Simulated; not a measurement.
# BNHS (quartet): B2PLYP, RPA-PBE over a scan of the distance B1–S2, cc-pVDZ

Aim: run BNHS (quartet) with these functionals over a scan of the distance B1–S2, and hold them against the top wave-function level at the same points.

Computed with an electronic-structure code, Gaussian basis. Level: cc-pVDZ, all electrons in the functionals, frozen cores in the correlation of double hybrids and RPA.

Plan: B2PLYP, RPA-PBE, at 1.364 Å; 1.579 Å; 1.717 Å; 1.853 Å; 2.126 Å; 2.325 Å; 2.719 Å; 3.186 Å; 3.760 Å; 4.622 Å; 5.751 Å.

42 further runs of the same task are left out: 5 for a known fault of the program, 1 for a mislabelled method, 29 that didn't finish, 7 set aside as unsound or not needed.

### Step 1. The system

The geometry derives from a PBE0/def2-TZVP stationary point (not a proven minimum). One bond is set to the value named and the two fragments are kept rigid.

4 atoms, charge 0, spin multiplicity 4.

Atoms are counted from 1 here; the program's logs count them from 0.

Bond lengths: B1–S2 1.717 Å, S2–N3 1.651 Å, N3–H4 1.029 Å. Angles: B1–S2–N3 108.3°, S2–N3–H4 104.0°.

Geometry (Å):

```xyz
4
BHNS
B     0.0000   -0.6405    1.4673
S     0.0000    0.4224    0.1187
N     0.0000   -0.4876   -1.2591
H     0.0000    0.2082   -2.0173
```

No dispersion term is added.

The geometry shown and the zero of energy belong to the point 1.717 Å. The yardstick, UCCSDT(Q), and other wave-function levels (R restricted, U unrestricted, valence and pair active spaces) come from earlier runs.

### Step 2. B2PLYP, 1.364 Å

Input file in.yaml:

```yaml
crystal:
  periodic: [false, false, false]
  atoms:
    - {symbol: B, position_ang: [0.000000, -0.462788, 1.241750]}
    - {symbol: S, position_ang: [0.000000, 0.381585, 0.170522]}
    - {symbol: N, position_ang: [0.000000, -0.528396, -1.207364]}
    - {symbol: H, position_ang: [0.000000, 0.167415, -1.965555]}
basis:
  gaussian: {orbitals: cc-pVDZ}
magnetization: {spin_polarized: true, initial_magnetization: 3}
hamiltonian: {xc: {name: B2PLYP}}
correlation: {electrons: outside_noble_gas}
```

The run is started by

```console
$ dft run in.yaml --threads 1 --pin off --events-out ev --progress --plain --max-ram 2393MiB
```

Output:

```text
Functional definition: B2PLYP
  name "B2PLYP"
  cite "Grimme, J. Chem. Phys. 124, 034108 (2006) doi:10.1063/1.2148954"
  cite "Becke, Phys. Rev. A 38, 3098 (1988) doi:10.1103/PhysRevA.38.3098"
  cite "Lee, Yang & Parr, Phys. Rev. B 37, 785 (1988) doi:10.1103/PhysRevB.37.785"
  parameter a = 0.53
  parameter c = 0.27
  exchange = (1 - a)*b88_x + a*exact_x
  correlation = (1 - c)*lyp_c + c*(mp2_os + mp2_ss)
505 factors; integrals over basis functions are off by at most 1.2e-3 eV
mean field evaluation 1: about -12997.2576 eV, gradient 1.9e1 eV
mean field evaluation 2: about -12997.3511 eV, gradient 1.9e1 eV
mean field evaluation 4: about -12999.5890 eV, gradient 2.8e0 eV
mean field evaluation 8: about -12999.7350 eV, gradient 4.9e-1 eV
mean field evaluation 16: about -12999.7400 eV, gradient 6.5e-4 eV
mean field -12999.74004543 eV, -477.7316351293 hartree, gradient 1.4e-6 eV, S^2 3.782895; 0 other end points of the search recorded, 0 dependent functions left out
7 core orbitals not correlated: weight in the atoms' cores, before any rotation towards them, 1.000 or more for the frozen orbitals, at most 0.000 for the correlated occupied ones
reference -12999.74016636 eV, -477.7316395732 hartree; 9, 6 occupied and 35, 38 virtual orbitals, 505 factors
second order -10.32975772 eV of doubles, -0.00000000 eV of singles
Total energy: -13002.52920094 eV, -477.8341347037 hartree
```

Run time: 4.6 s. Hardware: 1 thread of AMD EPYC, shared host.

From the report: ⟨S²⟩ of the determinant 3.783 (pure quartet: 3.75).

### Step 3. B2PLYP, 1.579 Å

Input file in.yaml:

```yaml
crystal:
  periodic: [false, false, false]
  atoms:
    - {symbol: B, position_ang: [0.000000, -0.571027, 1.379069]}
    - {symbol: S, position_ang: [0.000000, 0.406441, 0.138989]}
    - {symbol: N, position_ang: [0.000000, -0.503540, -1.238897]}
    - {symbol: H, position_ang: [0.000000, 0.192271, -1.997088]}
basis:
  gaussian: {orbitals: cc-pVDZ}
magnetization: {spin_polarized: true, initial_magnetization: 3}
hamiltonian: {xc: {name: B2PLYP}}
correlation: {electrons: outside_noble_gas}
```

Same command.

Output, shortened:

```text
Functional definition: B2PLYP
  name "B2PLYP"
  cite "Grimme, J. Chem. Phys. 124, 034108 (2006) doi:10.1063/1.2148954"
  cite "Becke, Phys. Rev. A 38, 3098 (1988) doi:10.1103/PhysRevA.38.3098"
  cite "Lee, Yang & Parr, Phys. Rev. B 37, 785 (1988) doi:10.1103/PhysRevB.37.785"
[...]
505 factors; integrals over basis functions are off by at most 1.2e-3 eV
[...]
mean field -13002.83910830 eV, -477.8455235890 hartree, gradient 5.0e-6 eV, S^2 3.782495; 0 other end points of the search recorded, 0 dependent functions left out
7 core orbitals not correlated: weight in the atoms' cores, before any rotation towards them, 1.000 or more for the frozen orbitals, at most 0.000 for the correlated occupied ones
reference -13002.83922964 eV, -477.8455280484 hartree; 9, 6 occupied and 35, 38 virtual orbitals, 505 factors
second order -10.51528825 eV of doubles, -0.00000000 eV of singles
Total energy: -13005.67835747 eV, -477.9498640717 hartree
```

It took 4.9 s on 1 thread of AMD EPYC, shared host.

From the report: ⟨S²⟩ of the determinant 3.782 (pure quartet: 3.75).

### Step 4. B2PLYP, 1.717 Å

Input file in.yaml:

```yaml
crystal:
  periodic: [false, false, false]
  atoms:
    - {symbol: B, position_ang: [0.000000, -0.640544, 1.467262]}
    - {symbol: S, position_ang: [0.000000, 0.422404, 0.118737]}
    - {symbol: N, position_ang: [0.000000, -0.487577, -1.259149]}
    - {symbol: H, position_ang: [0.000000, 0.208234, -2.017340]}
basis:
  gaussian: {orbitals: cc-pVDZ}
magnetization: {spin_polarized: true, initial_magnetization: 3}
hamiltonian: {xc: {name: B2PLYP}}
correlation: {electrons: outside_noble_gas}
```

The command is unchanged.

Output, shortened:

```text
Functional definition: B2PLYP
  name "B2PLYP"
  cite "Grimme, J. Chem. Phys. 124, 034108 (2006) doi:10.1063/1.2148954"
  cite "Becke, Phys. Rev. A 38, 3098 (1988) doi:10.1103/PhysRevA.38.3098"
  cite "Lee, Yang & Parr, Phys. Rev. B 37, 785 (1988) doi:10.1103/PhysRevB.37.785"
[...]
506 factors; integrals over basis functions are off by at most 1.2e-3 eV
[...]
mean field -13003.24854323 eV, -477.8605700452 hartree, gradient 6.9e-6 eV, S^2 3.778536; 2 other end points of the search recorded, 0 dependent functions left out
7 core orbitals not correlated: weight in the atoms' cores, before any rotation towards them, 1.000 or more for the frozen orbitals, at most 0.000 for the correlated occupied ones
reference -13003.24866552 eV, -477.8605745395 hartree; 9, 6 occupied and 35, 38 virtual orbitals, 506 factors
second order -10.62135419 eV of doubles, -0.00000000 eV of singles
Total energy: -13006.11643115 eV, -477.9659629826 hartree
```

Wall time 6 s (1 thread of AMD EPYC, shared host).

From the report: ⟨S²⟩ of the determinant 3.779 (pure quartet: 3.75).

### Step 5. B2PLYP, 1.853 Å

Input file in.yaml:

```yaml
crystal:
  periodic: [false, false, false]
  atoms:
    - {symbol: B, position_ang: [0.000000, -0.708969, 1.554071]}
    - {symbol: S, position_ang: [0.000000, 0.438116, 0.098803]}
    - {symbol: N, position_ang: [0.000000, -0.471865, -1.279083]}
    - {symbol: H, position_ang: [0.000000, 0.223946, -2.037274]}
basis:
  gaussian: {orbitals: cc-pVDZ}
magnetization: {spin_polarized: true, initial_magnetization: 3}
hamiltonian: {xc: {name: B2PLYP}}
correlation: {electrons: outside_noble_gas}
```

Launched as before.

Output, shortened:

```text
Functional definition: B2PLYP
  name "B2PLYP"
  cite "Grimme, J. Chem. Phys. 124, 034108 (2006) doi:10.1063/1.2148954"
  cite "Becke, Phys. Rev. A 38, 3098 (1988) doi:10.1103/PhysRevA.38.3098"
  cite "Lee, Yang & Parr, Phys. Rev. B 37, 785 (1988) doi:10.1103/PhysRevB.37.785"
[...]
507 factors; integrals over basis functions are off by at most 1.2e-3 eV
[...]
mean field -13003.12460754 eV, -477.8560154928 hartree, gradient 7.5e-6 eV, S^2 3.773131; 2 other end points of the search recorded, 0 dependent functions left out
7 core orbitals not correlated: weight in the atoms' cores, before any rotation towards them, 1.000 or more for the frozen orbitals, at most 0.000 for the correlated occupied ones
reference -13003.12473097 eV, -477.8560200288 hartree; 9, 6 occupied and 35, 38 virtual orbitals, 507 factors
second order -10.72433810 eV of doubles, -0.00000000 eV of singles
Total energy: -13006.02030226 eV, -477.9624303109 hartree
```

Wall time 6.5 s (1 thread of AMD EPYC, shared host).

From the report: ⟨S²⟩ of the determinant 3.773 (pure quartet: 3.75).

From 1.717 Å: +9.3 kJ/mol.

### Step 6. B2PLYP, 2.126 Å

Input file in.yaml:

```yaml
crystal:
  periodic: [false, false, false]
  atoms:
    - {symbol: B, position_ang: [0.000000, -0.846407, 1.728434]}
    - {symbol: S, position_ang: [0.000000, 0.469677, 0.058764]}
    - {symbol: N, position_ang: [0.000000, -0.440304, -1.319122]}
    - {symbol: H, position_ang: [0.000000, 0.255507, -2.077313]}
basis:
  gaussian: {orbitals: cc-pVDZ}
magnetization: {spin_polarized: true, initial_magnetization: 3}
hamiltonian: {xc: {name: B2PLYP}}
correlation: {electrons: outside_noble_gas}
```

The command is unchanged.

Output, shortened:

```text
Functional definition: B2PLYP
  name "B2PLYP"
  cite "Grimme, J. Chem. Phys. 124, 034108 (2006) doi:10.1063/1.2148954"
  cite "Becke, Phys. Rev. A 38, 3098 (1988) doi:10.1103/PhysRevA.38.3098"
  cite "Lee, Yang & Parr, Phys. Rev. B 37, 785 (1988) doi:10.1103/PhysRevB.37.785"
[...]
506 factors; integrals over basis functions are off by at most 1.2e-3 eV
[...]
mean field -13002.36861233 eV, -477.8282331812 hartree, gradient 5.5e-6 eV, S^2 3.772701; 2 other end points of the search recorded, 0 dependent functions left out
7 core orbitals not correlated: weight in the atoms' cores, before any rotation towards them, 1.000 or more for the frozen orbitals, at most 0.000 for the correlated occupied ones
reference -13002.36873770 eV, -477.8282377883 hartree; 9, 6 occupied and 35, 38 virtual orbitals, 506 factors
second order -10.91685636 eV of doubles, -0.00000000 eV of singles
Total energy: -13005.31628891 eV, -477.9365582976 hartree
```

Run time: 8 s. Hardware: 1 thread of AMD EPYC, shared host.

From the report: ⟨S²⟩ of the determinant 3.773 (pure quartet: 3.75).

From 1.717 Å: +77.2 kJ/mol.

### Step 7. B2PLYP, 2.325 Å

Input file in.yaml:

```yaml
crystal:
  periodic: [false, false, false]
  atoms:
    - {symbol: B, position_ang: [0.000000, -0.946591, 1.855534]}
    - {symbol: S, position_ang: [0.000000, 0.492682, 0.029577]}
    - {symbol: N, position_ang: [0.000000, -0.417299, -1.348309]}
    - {symbol: H, position_ang: [0.000000, 0.278512, -2.106500]}
basis:
  gaussian: {orbitals: cc-pVDZ}
magnetization: {spin_polarized: true, initial_magnetization: 3}
hamiltonian: {xc: {name: B2PLYP}}
correlation: {electrons: outside_noble_gas}
```

Same command.

Output, shortened:

```text
Functional definition: B2PLYP
  name "B2PLYP"
  cite "Grimme, J. Chem. Phys. 124, 034108 (2006) doi:10.1063/1.2148954"
  cite "Becke, Phys. Rev. A 38, 3098 (1988) doi:10.1103/PhysRevA.38.3098"
  cite "Lee, Yang & Parr, Phys. Rev. B 37, 785 (1988) doi:10.1103/PhysRevB.37.785"
[...]
506 factors; integrals over basis functions are off by at most 1.2e-3 eV
[...]
mean field -13001.91524553 eV, -477.8115722586 hartree, gradient 3.9e-6 eV, S^2 3.789297; 2 other end points of the search recorded, 0 dependent functions left out
7 core orbitals not correlated: weight in the atoms' cores, before any rotation towards them, 1.000 or more for the frozen orbitals, at most 0.000 for the correlated occupied ones
reference -13001.91537628 eV, -477.8115770635 hartree; 9, 6 occupied and 35, 38 virtual orbitals, 506 factors
second order -10.94724301 eV of doubles, -0.00000000 eV of singles
Total energy: -13004.87113189 eV, -477.9201990788 hartree
```

Wall time 12 s (1 thread of AMD EPYC, shared host).

From the report: ⟨S²⟩ of the determinant 3.789 (pure quartet: 3.75).

From 1.717 Å: +120.2 kJ/mol.

### Step 8. B2PLYP, 2.719 Å

Input file in.yaml:

```yaml
crystal:
  periodic: [false, false, false]
  atoms:
    - {symbol: B, position_ang: [0.000000, -1.144946, 2.107179]}
    - {symbol: S, position_ang: [0.000000, 0.538231, -0.028208]}
    - {symbol: N, position_ang: [0.000000, -0.371750, -1.406094]}
    - {symbol: H, position_ang: [0.000000, 0.324061, -2.164285]}
basis:
  gaussian: {orbitals: cc-pVDZ}
magnetization: {spin_polarized: true, initial_magnetization: 3}
hamiltonian: {xc: {name: B2PLYP}}
correlation: {electrons: outside_noble_gas}
```

Launched as before.

Output, shortened:

```text
Functional definition: B2PLYP
  name "B2PLYP"
  cite "Grimme, J. Chem. Phys. 124, 034108 (2006) doi:10.1063/1.2148954"
  cite "Becke, Phys. Rev. A 38, 3098 (1988) doi:10.1103/PhysRevA.38.3098"
  cite "Lee, Yang & Parr, Phys. Rev. B 37, 785 (1988) doi:10.1103/PhysRevB.37.785"
[...]
506 factors; integrals over basis functions are off by at most 1.2e-3 eV
[...]
mean field -13001.60295768 eV, -477.8000958915 hartree, gradient 6.4e-6 eV, S^2 3.779541; 4 other end points of the search recorded, 0 dependent functions left out
7 core orbitals not correlated: weight in the atoms' cores, before any rotation towards them, 1.000 or more for the frozen orbitals, at most 0.000 for the correlated occupied ones
reference -13001.60309243 eV, -477.8001008438 hartree; 9, 6 occupied and 35, 38 virtual orbitals, 506 factors
second order -10.82268860 eV of doubles, -0.00000000 eV of singles
Total energy: -13004.52521836 eV, -477.9074869908 hartree
```

It took 16 s on 1 thread of AMD EPYC, shared host.

From the report: ⟨S²⟩ of the determinant 3.780 (pure quartet: 3.75).

From 1.717 Å: +153.5 kJ/mol.

### Step 9. B2PLYP, 3.186 Å

Input file in.yaml:

```yaml
crystal:
  periodic: [false, false, false]
  atoms:
    - {symbol: B, position_ang: [0.000000, -1.380051, 2.405448]}
    - {symbol: S, position_ang: [0.000000, 0.592218, -0.096701]}
    - {symbol: N, position_ang: [0.000000, -0.317763, -1.474587]}
    - {symbol: H, position_ang: [0.000000, 0.378048, -2.232778]}
basis:
  gaussian: {orbitals: cc-pVDZ}
magnetization: {spin_polarized: true, initial_magnetization: 3}
hamiltonian: {xc: {name: B2PLYP}}
correlation: {electrons: outside_noble_gas}
```

Launched as before.

Output, shortened:

```text
Functional definition: B2PLYP
  name "B2PLYP"
  cite "Grimme, J. Chem. Phys. 124, 034108 (2006) doi:10.1063/1.2148954"
  cite "Becke, Phys. Rev. A 38, 3098 (1988) doi:10.1103/PhysRevA.38.3098"
  cite "Lee, Yang & Parr, Phys. Rev. B 37, 785 (1988) doi:10.1103/PhysRevB.37.785"
[...]
506 factors; integrals over basis functions are off by at most 1.2e-3 eV
[...]
mean field -13001.55283143 eV, -477.7982537862 hartree, gradient 3.2e-6 eV, S^2 3.769713; 4 other end points of the search recorded, 0 dependent functions left out
7 core orbitals not correlated: weight in the atoms' cores, before any rotation towards them, 1.000 or more for the frozen orbitals, at most 0.000 for the correlated occupied ones
reference -13001.55296922 eV, -477.7982588499 hartree; 9, 6 occupied and 35, 38 virtual orbitals, 506 factors
second order -10.70348141 eV of doubles, -0.00000000 eV of singles
Total energy: -13004.44290921 eV, -477.9044621853 hartree
```

It took 24 s on 1 thread of AMD EPYC, shared host.

From the report: ⟨S²⟩ of the determinant 3.770 (pure quartet: 3.75).

From 1.717 Å: +161.5 kJ/mol.

### Step 10. B2PLYP, 3.760 Å

Input file in.yaml:

```yaml
crystal:
  periodic: [false, false, false]
  atoms:
    - {symbol: B, position_ang: [0.000000, -1.669024, 2.772058]}
    - {symbol: S, position_ang: [0.000000, 0.658576, -0.180886]}
    - {symbol: N, position_ang: [0.000000, -0.251405, -1.558772]}
    - {symbol: H, position_ang: [0.000000, 0.444406, -2.316963]}
basis:
  gaussian: {orbitals: cc-pVDZ}
magnetization: {spin_polarized: true, initial_magnetization: 3}
hamiltonian: {xc: {name: B2PLYP}}
correlation: {electrons: outside_noble_gas}
```

Launched as before.

Output, shortened:

```text
Functional definition: B2PLYP
  name "B2PLYP"
  cite "Grimme, J. Chem. Phys. 124, 034108 (2006) doi:10.1063/1.2148954"
  cite "Becke, Phys. Rev. A 38, 3098 (1988) doi:10.1103/PhysRevA.38.3098"
  cite "Lee, Yang & Parr, Phys. Rev. B 37, 785 (1988) doi:10.1103/PhysRevB.37.785"
[...]
507 factors; integrals over basis functions are off by at most 1.2e-3 eV
[...]
mean field -13001.53867779 eV, -477.7977336492 hartree, gradient 3.4e-9 eV, S^2 3.768438; 4 other end points of the search recorded, 0 dependent functions left out
7 core orbitals not correlated: weight in the atoms' cores, before any rotation towards them, 1.000 or more for the frozen orbitals, at most 0.000 for the correlated occupied ones
reference -13001.53882351 eV, -477.7977390046 hartree; 9, 6 occupied and 35, 38 virtual orbitals, 507 factors
second order -10.63491737 eV of doubles, -0.00000000 eV of singles
Total energy: -13004.41025120 eV, -477.9032620259 hartree
```

Run time: 38 s. Hardware: 1 thread of AMD EPYC, shared host.

From the report: ⟨S²⟩ of the determinant 3.768 (pure quartet: 3.75).

From 1.717 Å: +164.6 kJ/mol.

### Step 11. B2PLYP, 4.622 Å

Input file in.yaml:

```yaml
crystal:
  periodic: [false, false, false]
  atoms:
    - {symbol: B, position_ang: [0.000000, -2.102986, 3.322612]}
    - {symbol: S, position_ang: [0.000000, 0.758228, -0.307311]}
    - {symbol: N, position_ang: [0.000000, -0.151753, -1.685197]}
    - {symbol: H, position_ang: [0.000000, 0.544058, -2.443388]}
basis:
  gaussian: {orbitals: cc-pVDZ}
magnetization: {spin_polarized: true, initial_magnetization: 3}
hamiltonian: {xc: {name: B2PLYP}}
correlation: {electrons: outside_noble_gas}
```

Launched as before.

Output, shortened:

```text
Functional definition: B2PLYP
  name "B2PLYP"
  cite "Grimme, J. Chem. Phys. 124, 034108 (2006) doi:10.1063/1.2148954"
  cite "Becke, Phys. Rev. A 38, 3098 (1988) doi:10.1103/PhysRevA.38.3098"
  cite "Lee, Yang & Parr, Phys. Rev. B 37, 785 (1988) doi:10.1103/PhysRevB.37.785"
[...]
506 factors; integrals over basis functions are off by at most 1.2e-3 eV
[...]
mean field -13001.53137040 eV, -477.7974651077 hartree, gradient 7.4e-10 eV, S^2 3.768210; 6 other end points of the search recorded, 0 dependent functions left out
7 core orbitals not correlated: weight in the atoms' cores, before any rotation towards them, 1.000 or more for the frozen orbitals, at most 0.000 for the correlated occupied ones
reference -13001.53152296 eV, -477.7974707144 hartree; 9, 6 occupied and 35, 38 virtual orbitals, 506 factors
second order -10.59921524 eV of doubles, -0.00000000 eV of singles
Total energy: -13004.39331108 eV, -477.9026394878 hartree
```

Run time: 50 s. Hardware: 1 thread of AMD EPYC, shared host.

From the report: ⟨S²⟩ of the determinant 3.768 (pure quartet: 3.75).

From 1.717 Å: +166.3 kJ/mol.

### Step 12. B2PLYP, 5.751 Å

Input file in.yaml:

```yaml
crystal:
  periodic: [false, false, false]
  atoms:
    - {symbol: B, position_ang: [0.000000, -2.671367, 4.043696]}
    - {symbol: S, position_ang: [0.000000, 0.888746, -0.472895]}
    - {symbol: N, position_ang: [0.000000, -0.021235, -1.850781]}
    - {symbol: H, position_ang: [0.000000, 0.674576, -2.608972]}
basis:
  gaussian: {orbitals: cc-pVDZ}
magnetization: {spin_polarized: true, initial_magnetization: 3}
hamiltonian: {xc: {name: B2PLYP}}
correlation: {electrons: outside_noble_gas}
```

The command is unchanged.

Output, shortened:

```text
Functional definition: B2PLYP
  name "B2PLYP"
  cite "Grimme, J. Chem. Phys. 124, 034108 (2006) doi:10.1063/1.2148954"
  cite "Becke, Phys. Rev. A 38, 3098 (1988) doi:10.1103/PhysRevA.38.3098"
  cite "Lee, Yang & Parr, Phys. Rev. B 37, 785 (1988) doi:10.1103/PhysRevB.37.785"
[...]
506 factors; integrals over basis functions are off by at most 1.2e-3 eV
[...]
mean field -13001.52915682 eV, -477.7973837603 hartree, gradient 5.1e-9 eV, S^2 3.768153; 4 other end points of the search recorded, 0 dependent functions left out
7 core orbitals not correlated: weight in the atoms' cores, before any rotation towards them, 1.000 or more for the frozen orbitals, at most 0.000 for the correlated occupied ones
reference -13001.52932317 eV, -477.7973898733 hartree; 9, 6 occupied and 35, 38 virtual orbitals, 506 factors
second order -10.58855892 eV of doubles, -0.00000000 eV of singles
Total energy: -13004.38823408 eV, -477.9024529114 hartree
```

Run time: 47 s. Hardware: 1 thread of AMD EPYC, shared host.

From the report: ⟨S²⟩ of the determinant 3.768 (pure quartet: 3.75).

From 1.717 Å: +166.7 kJ/mol.

### Step 13. RPA-PBE, 1.364 Å

Input file in.yaml:

```yaml
crystal:
  periodic: [false, false, false]
  atoms:
    - {symbol: B, position_ang: [0.000000, -0.462788, 1.241750]}
    - {symbol: S, position_ang: [0.000000, 0.381585, 0.170522]}
    - {symbol: N, position_ang: [0.000000, -0.528396, -1.207364]}
    - {symbol: H, position_ang: [0.000000, 0.167415, -1.965555]}
basis:
  gaussian: {orbitals: cc-pVDZ}
magnetization: {spin_polarized: true, initial_magnetization: 3}
hamiltonian: {xc: {name: PBE}}
correlation: {method: rpa, electrons: outside_noble_gas}
```

Launched as before.

Output, shortened:

```text
Functional definition: PBE
  name "PBE"
  cite "Perdew, Burke & Ernzerhof, Phys. Rev. Lett. 77, 3865 (1996) doi:10.1103/PhysRevLett.77.3865"
  parent pbe
[...]
505 factors; integrals over basis functions are off by at most 1.2e-3 eV
[...]
mean field -13001.29080130 eV, -477.7886243562 hartree, gradient 2.2e-6 eV, S^2 3.763525; 0 other end points of the search recorded, 0 dependent functions left out
7 core orbitals not correlated: weight in the atoms' cores, before any rotation towards them, 1.000 or more for the frozen orbitals, at most 0.000 for the correlated occupied ones
reference -12977.90090086 eV, -476.9290613695 hartree; 9, 6 occupied and 35, 38 virtual orbitals, 505 factors
Total energy: -12992.23593651 eV, -477.4558642128 hartree
```

Run time: 3.7 s. Hardware: 1 thread of AMD EPYC, shared host.

From the report: ⟨S²⟩ of the determinant 3.764 (pure quartet: 3.75).

(Part 1 of 2 ends here.)
